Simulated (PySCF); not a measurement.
# C2H6O2S: NMR shifts, electronic excitations and core binding energies in gas and solvents

Aim: compute the NMR shifts, electronic excitations and core binding energies of C2H6O2S (`CS(C)(=O)=O`), and see what a dielectric continuum does where one was used.

Computed with PySCF 2.14.0, with density-fitted response routines of our own, on a single molecule, in the gas phase or a continuum. Atoms are numbered from 0 throughout.

**Experimental background.**

From Pretsch, Buehlmann, Badertscher, Structure Determination of Organic Compounds, 4th ed. (2009), for a solution: ¹³C shift of C0, C2 against TMS 42.6 ppm.

NIST CCCBDB Release 22 (SRD 101), experimental dipoles reports, for the gas: dipole moment 4.49 D.

From NIST CCCBDB Release 22 (SRD 101), experimental polarizabilities, for the gas: polarisability 8.401 Å³.

Motozaki, Otsuka, Endo, Chong, Polym. J. 2004, 36, 600 reports, for the gas: S2p binding energy of S1 173.9 eV.

The results are compared with them further down.

## 1. The starting structure

11 atoms, charge 0, multiplicity 1; geometry from: GFN2-xTB. The atoms were then displaced at random by about 0.01 Å, so the start is not that level's minimum.

Bonds of the start (Å): C0–S1 1.82, S1–C2 1.82, S1–O3 1.44, S1–O4 1.44, C0–H5 1.12, C0–H6 1.07, C0–H7 1.07, C2–H8 1.06, C2–H9 1.07, C2–H10 1.10.

## 2. Relaxing the molecule at PBE0-D3(BJ)/def2-TZVP

The job: settings as JSON, then the geometry in Å.

```
{"job": {"xc": "PBE0", "basis": "def2-TZVP", "d3": "d3bj", "grid": 2, "shake": 0.01, "kind": "geom"}, "charge": 0, "multiplicity": 1}
C      1.344670     0.585460    -0.034390
S      0.067890    -0.625700    -0.500100
C     -1.404250    -0.096490     0.437100
O      0.527630    -1.903710    -0.018370
O     -0.214780    -0.492110    -1.908880
H      0.962210     1.590990    -0.343410
H      2.248580     0.365060    -0.564200
H      1.495490     0.559080     1.025480
H     -2.190200    -0.780010     0.246670
H     -1.653800     0.902200     0.137310
H     -1.145320    -0.130600     1.507130
```

Started as:

```bash
$ OMP_NUM_THREADS=2 python probes_run.py task.json out
```

One launch serves the whole session: the jobs run in the order shown.

The log of the run:

```text
step   0  E = -628.17015779  max force = 0.037706
step   1  E = -628.17299163  max force = 0.013579
step   2  E = -628.17502895  max force = 0.004734
step   3  E = -628.17537562  max force = 0.002449
step   4  E = -628.17541487  max force = 0.000752
step   5  E = -628.17542824  max force = 0.000552
step   6  E = -628.17544114  max force = 0.000577
step   7  E = -628.17545109  max force = 0.000625
step   8  E = -628.17545751  max force = 0.000342
optimisation converged
```

It took 2.9 min on 2 threads of AMD EPYC, shared host; peak memory 0.96 GiB.

Along the way:

| step | energy from step 0 (eV) | largest force component (eV/Å) |
| --- | --- | --- |
| 0 | 0.0000 | 1.9389 |
| 1 | -0.0771 | 0.6983 |
| 2 | -0.1326 | 0.2434 |
| 3 | -0.1420 | 0.1259 |
| 4 | -0.1431 | 0.0387 |
| 5 | -0.1434 | 0.0284 |
| 6 | -0.1438 | 0.0297 |
| 7 | -0.1440 | 0.0321 |
| 8 | -0.1442 | 0.0176 |

Close pairs (by a distance rule), those that changed most:

| bond | before (Å) | after (Å) | change (Å) |
| --- | --- | --- | --- |
| S1–C2 | 1.824 | 1.771 | -0.052 |
| C0–S1 | 1.820 | 1.771 | -0.050 |
| C2–H8 | 1.059 | 1.090 | +0.031 |
| C0–H5 | 1.119 | 1.089 | -0.030 |
| C0–H6 | 1.071 | 1.090 | +0.020 |
| C0–H7 | 1.071 | 1.089 | +0.018 |
| C2–H9 | 1.072 | 1.089 | +0.017 |
| C2–H10 | 1.101 | 1.089 | -0.012 |

The final coordinates are the input of the step that follows.

```
                         at the end point                value
  point group (found at 0.08 Å tolerance)                  C2v
rotational constants (GHz, main isotopes)  4.642, 4.302, 4.192
                        dipole moment (D)                 4.47
```

## 3. NMR shieldings: PBE0/pcSseg-2

The job: settings as JSON, then the geometry in Å.

```
{"job": {"kind": "nmr", "xc": "PBE0", "basis": "pcSseg-2"}, "charge": 0, "multiplicity": 1}
C      1.371593     0.183629    -0.370261
S     -0.229524    -0.565781    -0.472859
C     -1.169787     0.284821     0.763780
O     -0.103600    -1.937710    -0.065737
O     -0.789005    -0.241240    -1.755949
H      1.295087     1.244690    -0.603673
H      1.978898    -0.319733    -1.123126
H      1.791459     0.017907     0.620737
H     -2.166019    -0.156469     0.728332
H     -1.220282     1.345113     0.520418
H     -0.720840     0.118979     1.742029
```

Method: GIAO PBE0/pcSseg-2 NMR shielding, non-relativistic, gas phase.

The log of the run:

```text
coarse grid: 9688 points
cycle   1  E = -627.9454305803  dE =  1.208e+00  |g| = 1.118e+00  |ddm| = 2.408e+00
cycle   2  E = -627.3678480203  dE =  5.776e-01  |g| = 2.107e+00  |ddm| = 2.156e+00
cycle   3  E = -628.1615869876  dE = -7.937e-01  |g| = 1.677e-01  |ddm| = 1.576e+00
cycle   4  E = -628.1675675683  dE = -5.981e-03  |g| = 5.886e-02  |ddm| = 1.545e-01
cycle   5  E = -628.1683881788  dE = -8.206e-04  |g| = 6.764e-03  |ddm| = 3.923e-02
cycle   6  E = -628.1683971895  dE = -9.011e-06  |g| = 2.962e-03  |ddm| = 7.299e-03
final grid: 88816 points
cycle   7  E = -628.1688590779  dE = -6.270e-05  |g| = 1.183e-02  |ddm| = 2.875e-02
cycle   8  E = -628.1688315001  dE =  2.758e-05  |g| = 1.658e-02  |ddm| = 1.741e-02
cycle   9  E = -628.1688864857  dE = -5.499e-05  |g| = 2.748e-03  |ddm| = 1.087e-02
cycle  10  E = -628.1688877730  dE = -1.287e-06  |g| = 1.635e-04  |ddm| = 1.581e-03
cycle  11  E = -628.1688877788  dE = -5.717e-09  |g| = 6.895e-05  |ddm| = 1.896e-04
cycle  12  E = -628.1688877795  dE = -7.354e-10  |g| = 3.732e-05  |ddm| = 6.669e-05
cycle  13  E = -628.1688877797  dE = -2.397e-10  |g| = 8.859e-06  |ddm| = 2.738e-05
converged SCF energy = -628.1688877797

GIAO shielding tensors (ppm)
atom      isotropic    diamagn.    paramagn.     s11        s22        s33       span
  0 C      142.668     251.614    -108.946    117.766    124.492    185.746     67.980
  1 S      191.377    1047.491    -856.115     23.466    183.144    367.519    344.054
  2 C      142.596     251.676    -109.080    117.665    124.444    185.679     68.014
  3 O      116.069     395.108    -279.039     71.675     82.732    193.801    122.126
  4 O      115.940     395.116    -279.176     71.294     82.802    193.725    122.430
  5 H       29.082      31.912      -2.830     26.276     27.640     33.329      7.054
  6 H       28.966      29.840      -0.873     26.937     27.327     32.636      5.699
  7 H       29.085      31.907      -2.821     26.275     27.640     33.340      7.065
  8 H       28.967      29.865      -0.898     26.937     27.328     32.635      5.698
  9 H       29.086      31.928      -2.842     26.281     27.644     33.332      7.051
 10 H       29.085      31.931      -2.846     26.283     27.651     33.321      7.038
```

Run time: 48 s. Hardware: 2 threads of AMD EPYC, shared host; peak memory 1.8 GiB.

Shifts follow as δ = σ(reference) − σ, with reference shieldings (ppm) from runs at the same level and on the same kind of geometry: ¹H TMS 31.52, ¹³C TMS 186.0, ¹⁷O H2O 329.5, ³³S CS2 513. The references are single molecules in the gas phase, so shifts against H2O, NH3, PH3, H3PO4 or CFCl3 are not on the usual liquid scales and can be off by tens of ppm. Atoms listed in one row are averaged.

```csv
atoms,environment,σ (ppm),δ (ppm),measured
"C0, C2",methyl carbon bonded to S,142.6,43.4,42.6
"H5, H6, H7, H8, H9, H10",hydrogen on a methyl carbon bonded to S,29.05,2.48,–
S1,sulfone sulfur,191,322,–
"O3, O4",S=O oxygen,116.0,213.5,–
```

Sources of the measured values: solution, not stated per compound (mostly CDCl3 or CCl4); Pretsch, Buehlmann, Badertscher, Structure Determination of Organic Compounds, 4th ed. (2009), against TMS.

The run also stored atomic charges by several schemes (e):

```
 atoms  Mulliken    IAO  Hirshfeld  ESP fit
C0, C2     -0.10  -0.67      -0.13    -0.71
    S1      0.81   2.11       0.49     1.15
O3, O4     -0.49  -0.93      -0.32    -0.55
```

Mayer bond orders: C0–S1 0.89, S1–C2 0.89, S1–O3 1.80, S1–O4 1.79.

## 4. Nuclear shieldings: KT3/pcSseg-2

Settings changed since step 3:

```diff
@@ -1,2 +1,2 @@
-{"job": {"kind": "nmr", "xc": "PBE0", "basis": "pcSseg-2"}, "charge": 0, "multiplicity": 1}
+{"job": {"kind": "nmr", "xc": "KT3", "basis": "pcSseg-2", "pop": false}, "charge": 0, "multiplicity": 1}
 C      1.371593     0.183629    -0.370261
```

Method: GIAO KT3/pcSseg-2 NMR shielding, non-relativistic, gas phase.

The log of the run:

```text
coarse grid: 9688 points
cycle   1  E = -634.2951948896  dE =  1.136e+00  |g| = 1.267e+00  |ddm| = 2.376e+00
cycle   2  E = -632.6881353989  dE =  1.607e+00  |g| = 3.045e+00  |ddm| = 4.210e+00
cycle   3  E = -634.5637178549  dE = -1.876e+00  |g| = 3.566e-01  |ddm| = 3.660e+00
cycle   4  E = -634.5913600828  dE = -2.764e-02  |g| = 1.571e-01  |ddm| = 4.040e-01
cycle   5  E = -634.5973828942  dE = -6.023e-03  |g| = 1.935e-02  |ddm| = 1.061e-01
cycle   6  E = -634.5974396750  dE = -5.678e-05  |g| = 8.433e-03  |ddm| = 2.171e-02
cycle   7  E = -634.5974562635  dE = -1.659e-05  |g| = 1.707e-03  |ddm| = 8.937e-03
cycle   8  E = -634.5974569645  dE = -7.009e-07  |g| = 7.082e-04  |ddm| = 1.758e-03
final grid: 88816 points
cycle   9  E = -634.6283434833  dE = -3.718e-04  |g| = 1.507e-02  |ddm| = 6.457e-02
cycle  10  E = -634.6282078667  dE =  1.356e-04  |g| = 3.037e-02  |ddm| = 2.999e-02
cycle  11  E = -634.6283748178  dE = -1.670e-04  |g| = 3.868e-03  |ddm| = 2.262e-02
cycle  12  E = -634.6283775611  dE = -2.743e-06  |g| = 1.399e-03  |ddm| = 3.505e-03
cycle  13  E = -634.6283779395  dE = -3.785e-07  |g| = 5.409e-04  |ddm| = 1.364e-03
cycle  14  E = -634.6283779913  dE = -5.180e-08  |g| = 1.712e-04  |ddm| = 4.946e-04
cycle  15  E = -634.6283779968  dE = -5.474e-09  |g| = 2.919e-05  |ddm| = 1.343e-04
cycle  16  E = -634.6283779970  dE = -2.069e-10  |g| = 6.415e-06  |ddm| = 2.604e-05
converged SCF energy = -634.6283779970

GIAO shielding tensors (ppm)
atom      isotropic    diamagn.    paramagn.     s11        s22        s33       span
  0 C      141.576     251.255    -109.679    117.798    123.932    182.999     65.200
  1 S      231.644    1050.811    -819.167     67.308    220.978    406.646    339.337
  2 C      141.511     251.319    -109.808    117.710    123.890    182.932     65.222
  3 O      112.040     396.682    -284.642     70.669     80.847    184.605    113.935
  4 O      111.917     396.690    -284.773     70.301     80.914    184.535    114.234
  5 H       29.113      32.164      -3.052     26.338     27.748     33.252      6.914
  6 H       29.137      30.018      -0.882     27.334     27.610     32.466      5.132
  7 H       29.116      32.158      -3.042     26.337     27.748     33.263      6.926
  8 H       29.137      30.046      -0.909     27.334     27.611     32.466      5.132
  9 H       29.116      32.181      -3.064     26.343     27.752     33.255      6.912
 10 H       29.116      32.183      -3.068     26.345     27.758     33.244      6.899
```

Run time: 50 s. Hardware: 2 threads of AMD EPYC, shared host; peak memory 2.1 GiB.

This run: δ C0 41.7, S1 303, O3 213.3, H5 2.51 ppm (means over like atoms).

## 5. Nuclear shieldings: wB97X-D/pcSseg-2

Settings changed since step 4:

```diff
@@ -1,2 +1,2 @@
-{"job": {"kind": "nmr", "xc": "KT3", "basis": "pcSseg-2", "pop": false}, "charge": 0, "multiplicity": 1}
+{"job": {"kind": "nmr", "xc": "wB97X-D", "basis": "pcSseg-2", "pop": false}, "charge": 0, "multiplicity": 1}
 C      1.371593     0.183629    -0.370261
```

With the program's defaults for keys left out, this is: GIAO wB97X-D/pcSseg-2 NMR shielding, non-relativistic, gas phase.

The log of the run:

```text
coarse grid: 9688 points
cycle   1  E = -628.2272099756  dE =  1.371e+00  |g| = 1.198e+00  |ddm| = 2.399e+00
cycle   2  E = -627.9499870519  dE =  2.772e-01  |g| = 1.793e+00  |ddm| = 1.659e+00
cycle   3  E = -628.4863372057  dE = -5.364e-01  |g| = 6.863e-02  |ddm| = 9.976e-01
cycle   4  E = -628.4872585188  dE = -9.213e-04  |g| = 3.075e-02  |ddm| = 6.263e-02
cycle   5  E = -628.4874806004  dE = -2.221e-04  |g| = 4.383e-03  |ddm| = 2.647e-02
cycle   6  E = -628.4874856531  dE = -5.053e-06  |g| = 1.493e-03  |ddm| = 5.728e-03
final grid: 88816 points
cycle   7  E = -628.4857578553  dE = -1.600e-04  |g| = 5.459e-03  |ddm| = 3.620e-02
cycle   8  E = -628.4857607315  dE = -2.876e-06  |g| = 4.298e-03  |ddm| = 6.582e-03
cycle   9  E = -628.4857644071  dE = -3.676e-06  |g| = 9.982e-04  |ddm| = 2.730e-03
cycle  10  E = -628.4857645440  dE = -1.369e-07  |g| = 4.887e-04  |ddm| = 7.251e-04
cycle  11  E = -628.4857645855  dE = -4.152e-08  |g| = 7.438e-05  |ddm| = 3.258e-04
cycle  12  E = -628.4857645868  dE = -1.332e-09  |g| = 2.878e-05  |ddm| = 8.782e-05
cycle  13  E = -628.4857645870  dE = -1.869e-10  |g| = 1.560e-05  |ddm| = 3.216e-05
converged SCF energy = -628.4857645870

GIAO shielding tensors (ppm)
atom      isotropic    diamagn.    paramagn.     s11        s22        s33       span
  0 C      141.923     251.343    -109.421    116.636    123.570    185.562     68.927
  1 S      186.120    1047.313    -861.193     17.174    178.822    362.363    345.189
  2 C      141.852     251.403    -109.551    116.534    123.526    185.495     68.961
  3 O      119.532     395.257    -275.725     74.186     87.016    197.395    123.209
  4 O      119.403     395.276    -275.873     73.807     87.114    197.288    123.481
  5 H       29.223      31.884      -2.660     26.458     27.782     33.429      6.971
  6 H       29.053      29.722      -0.669     26.984     27.415     32.760      5.776
  7 H       29.225      31.879      -2.654     26.456     27.781     33.438      6.981
  8 H       29.054      29.748      -0.694     26.984     27.417     32.760      5.775
  9 H       29.227      31.897      -2.670     26.464     27.785     33.432      6.968
 10 H       29.225      31.905      -2.680     26.464     27.792     33.418      6.953
```

Wall time 55 s (2 threads of AMD EPYC, shared host); peak memory 1.9 GiB.

Key values: δ C0 44.4, S1 325, O3 208.8, H5 2.47 ppm (means over like atoms).

## 6. Nuclear shieldings: B97-2/pcSseg-2

Settings changed since step 5:

```diff
@@ -1,2 +1,2 @@
-{"job": {"kind": "nmr", "xc": "wB97X-D", "basis": "pcSseg-2", "pop": false}, "charge": 0, "multiplicity": 1}
+{"job": {"kind": "nmr", "xc": "B97-2", "basis": "pcSseg-2", "pop": false}, "charge": 0, "multiplicity": 1}
 C      1.371593     0.183629    -0.370261
```

With the program's defaults for keys left out, this is: GIAO B97-2/pcSseg-2 NMR shielding, non-relativistic, gas phase.

The log of the run:

```text
coarse grid: 9688 points
cycle   1  E = -628.2693041091  dE =  1.187e+00  |g| = 1.138e+00  |ddm| = 2.411e+00
cycle   2  E = -627.6021070118  dE =  6.672e-01  |g| = 2.210e+00  |ddm| = 2.299e+00
cycle   3  E = -628.4948571804  dE = -8.928e-01  |g| = 1.835e-01  |ddm| = 1.726e+00
cycle   4  E = -628.5021336634  dE = -7.276e-03  |g| = 6.551e-02  |ddm| = 1.759e-01
cycle   5  E = -628.5031616587  dE = -1.028e-03  |g| = 7.553e-03  |ddm| = 4.327e-02
cycle   6  E = -628.5031714309  dE = -9.772e-06  |g| = 3.537e-03  |ddm| = 8.048e-03
cycle   7  E = -628.5031741162  dE = -2.685e-06  |g| = 2.834e-04  |ddm| = 2.766e-03
final grid: 88816 points
cycle   8  E = -628.5081871636  dE = -8.776e-05  |g| = 3.715e-03  |ddm| = 2.841e-02
cycle   9  E = -628.5081851021  dE =  2.061e-06  |g| = 4.709e-03  |ddm| = 4.958e-03
cycle  10  E = -628.5081894672  dE = -4.365e-06  |g| = 1.036e-03  |ddm| = 3.267e-03
cycle  11  E = -628.5081896307  dE = -1.635e-07  |g| = 4.321e-04  |ddm| = 8.168e-04
cycle  12  E = -628.5081896644  dE = -3.365e-08  |g| = 4.379e-05  |ddm| = 2.609e-04
cycle  13  E = -628.5081896645  dE = -1.745e-10  |g| = 3.054e-05  |ddm| = 4.595e-05
converged SCF energy = -628.5081896645

GIAO shielding tensors (ppm)
atom      isotropic    diamagn.    paramagn.     s11        s22        s33       span
  0 C      142.706     251.696    -108.991    118.451    125.075    184.591     66.139
  1 S      196.101    1048.538    -852.437     28.951    187.570    371.782    342.831
  2 C      142.637     251.759    -109.122    118.356    125.030    184.525     66.170
  3 O      120.525     395.384    -274.859     76.797     88.298    196.480    119.683
  4 O      120.394     395.391    -274.997     76.424     88.354    196.404    119.980
  5 H       29.192      32.041      -2.850     26.406     27.770     33.398      6.991
  6 H       29.081      29.851      -0.770     27.066     27.477     32.700      5.633
  7 H       29.195      32.035      -2.840     26.405     27.771     33.409      7.004
  8 H       29.082      29.877      -0.796     27.067     27.478     32.699      5.633
  9 H       29.195      32.057      -2.862     26.411     27.774     33.401      6.989
 10 H       29.195      32.060      -2.866     26.413     27.781     33.390      6.977
```

Run time: 37 s. Hardware: 2 threads of AMD EPYC, shared host; peak memory 1.9 GiB.

Key values: δ C0 42.7, S1 321, O3 207.2, H5 2.48 ppm (means over like atoms).

## 7. NMR shieldings: WP04/pcSseg-2 in chloroform

Settings changed since step 6:

```diff
@@ -1,2 +1,2 @@
-{"job": {"kind": "nmr", "xc": "B97-2", "basis": "pcSseg-2", "pop": false}, "charge": 0, "multiplicity": 1}
+{"job": {"kind": "nmr", "xc": "WP04", "basis": "pcSseg-2", "pop": false, "solvent": "chloroform"}, "charge": 0, "multiplicity": 1}
 C      1.371593     0.183629    -0.370261
```

With the program's defaults for keys left out, this is: GIAO WP04/pcSseg-2 NMR shielding, non-relativistic, IEF-PCM chloroform.

The log of the run:

```text
coarse grid: 9688 points
cycle   1  E = -637.0242522865  dE =  1.188e+00  |g| = 1.510e+00  |ddm| = 2.385e+00
cycle   2  E = -635.8451842503  dE =  1.179e+00  |g| = 2.892e+00  |ddm| = 2.736e+00
cycle   3  E = -637.3844677445  dE = -1.539e+00  |g| = 3.399e-01  |ddm| = 2.220e+00
cycle   4  E = -637.4081864785  dE = -2.372e-02  |g| = 1.200e-01  |ddm| = 2.841e-01
cycle   5  E = -637.4116015313  dE = -3.415e-03  |g| = 2.013e-02  |ddm| = 7.720e-02
cycle   6  E = -637.4116657380  dE = -6.421e-05  |g| = 6.094e-03  |ddm| = 1.768e-02
cycle   7  E = -637.4116739628  dE = -8.225e-06  |g| = 7.389e-04  |ddm| = 4.525e-03
final grid: 88816 points
cycle   8  E = -637.4139199200  dE = -1.141e-04  |g| = 8.204e-03  |ddm| = 3.682e-02
cycle   9  E = -637.4139034869  dE =  1.643e-05  |g| = 1.193e-02  |ddm| = 1.130e-02
cycle  10  E = -637.4139340788  dE = -3.059e-05  |g| = 2.343e-03  |ddm| = 7.310e-03
cycle  11  E = -637.4139349765  dE = -8.977e-07  |g| = 3.417e-04  |ddm| = 1.356e-03
cycle  12  E = -637.4139349948  dE = -1.832e-08  |g| = 1.515e-04  |ddm| = 2.777e-04
cycle  13  E = -637.4139349988  dE = -3.957e-09  |g| = 5.845e-05  |ddm| = 1.136e-04
cycle  14  E = -637.4139349993  dE = -5.585e-10  |g| = 1.790e-05  |ddm| = 3.832e-05
converged SCF energy = -637.4139349993

GIAO shielding tensors (ppm)
atom      isotropic    diamagn.    paramagn.     s11        s22        s33       span
  0 C      129.785     250.482    -120.697    103.760    111.447    174.149     70.388
  1 S      150.299    1051.577    -901.278     -6.181    151.118    305.960    312.141
  2 C      129.723     250.549    -120.826    103.667    111.417    174.086     70.420
  3 O      131.267     398.526    -267.259     80.928    106.620    206.253    125.326
  4 O      131.137     398.535    -267.398     80.565    106.681    206.165    125.600
  5 H       29.153      31.758      -2.605     26.468     27.688     33.303      6.835
  6 H       29.145      29.628      -0.483     27.062     27.556     32.817      5.756
  7 H       29.155      31.748      -2.593     26.466     27.687     33.312      6.845
  8 H       29.145      29.656      -0.512     27.061     27.556     32.817      5.756
  9 H       29.157      31.775      -2.618     26.474     27.692     33.306      6.832
 10 H       29.156      31.776      -2.620     26.475     27.698     33.296      6.821
```

Run time: 36 s. Hardware: 2 threads of AMD EPYC, shared host; peak memory 2.2 GiB.

This run: δ C0 45.3, S1 329, O3 192.2, H5 2.72 ppm (means over like atoms).

## 8. NMR shieldings: wB97X-D/pcSseg-2 in chloroform

Settings changed since step 7:

```diff
@@ -1,2 +1,2 @@
-{"job": {"kind": "nmr", "xc": "WP04", "basis": "pcSseg-2", "pop": false, "solvent": "chloroform"}, "charge": 0, "multiplicity": 1}
+{"job": {"kind": "nmr", "xc": "wB97X-D", "basis": "pcSseg-2", "pop": false, "solvent": "chloroform"}, "charge": 0, "multiplicity": 1}
 C      1.371593     0.183629    -0.370261
```

Level: GIAO wB97X-D/pcSseg-2 NMR shielding, non-relativistic, IEF-PCM chloroform.

The log of the run:

```text
coarse grid: 9688 points
cycle   1  E = -628.2571724873  dE =  1.342e+00  |g| = 1.175e+00  |ddm| = 2.398e+00
cycle   2  E = -628.0490508227  dE =  2.081e-01  |g| = 1.658e+00  |ddm| = 1.453e+00
cycle   3  E = -628.5003445213  dE = -4.513e-01  |g| = 5.729e-02  |ddm| = 8.492e-01
cycle   4  E = -628.5010067795  dE = -6.623e-04  |g| = 2.629e-02  |ddm| = 5.435e-02
cycle   5  E = -628.5011693441  dE = -1.626e-04  |g| = 4.251e-03  |ddm| = 2.286e-02
cycle   6  E = -628.5011741769  dE = -4.833e-06  |g| = 1.385e-03  |ddm| = 5.454e-03
final grid: 88816 points
cycle   7  E = -628.4994647215  dE = -1.605e-04  |g| = 5.391e-03  |ddm| = 3.553e-02
cycle   8  E = -628.4994677246  dE = -3.003e-06  |g| = 4.119e-03  |ddm| = 6.062e-03
cycle   9  E = -628.4994710944  dE = -3.370e-06  |g| = 8.901e-04  |ddm| = 2.495e-03
cycle  10  E = -628.4994712033  dE = -1.089e-07  |g| = 4.638e-04  |ddm| = 6.532e-04
cycle  11  E = -628.4994712404  dE = -3.707e-08  |g| = 6.671e-05  |ddm| = 2.983e-04
cycle  12  E = -628.4994712416  dE = -1.229e-09  |g| = 2.103e-05  |ddm| = 8.274e-05
cycle  13  E = -628.4994712417  dE = -1.379e-10  |g| = 1.161e-05  |ddm| = 3.183e-05
converged SCF energy = -628.4994712417

GIAO shielding tensors (ppm)
atom      isotropic    diamagn.    paramagn.     s11        s22        s33       span
  0 C      141.464     251.421    -109.957    114.883    122.802    186.707     71.825
  1 S      175.508    1047.549    -872.040     20.376    177.278    328.872    308.496
  2 C      141.396     251.479    -110.083    114.784    122.766    186.640     71.856
  3 O      133.910     396.361    -262.451     84.934    102.652    214.144    129.209
  4 O      133.788     396.379    -262.591     84.574    102.738    214.052    129.477
  5 H       28.926      31.467      -2.541     26.058     27.378     33.341      7.283
  6 H       28.921      29.517      -0.596     26.706     27.188     32.869      6.163
  7 H       28.926      31.461      -2.535     26.055     27.377     33.347      7.293
  8 H       28.921      29.543      -0.621     26.706     27.190     32.868      6.162
  9 H       28.930      31.482      -2.552     26.064     27.383     33.344      7.279
 10 H       28.927      31.488      -2.561     26.064     27.389     33.329      7.265
```

Run time: 51 s. Hardware: 2 threads of AMD EPYC, shared host; peak memory 2.2 GiB.

Key values: δ C0 45.7, S1 335, O3 201.3, H5 2.69 ppm (means over like atoms).

(Part 1 of 2 ends here.)
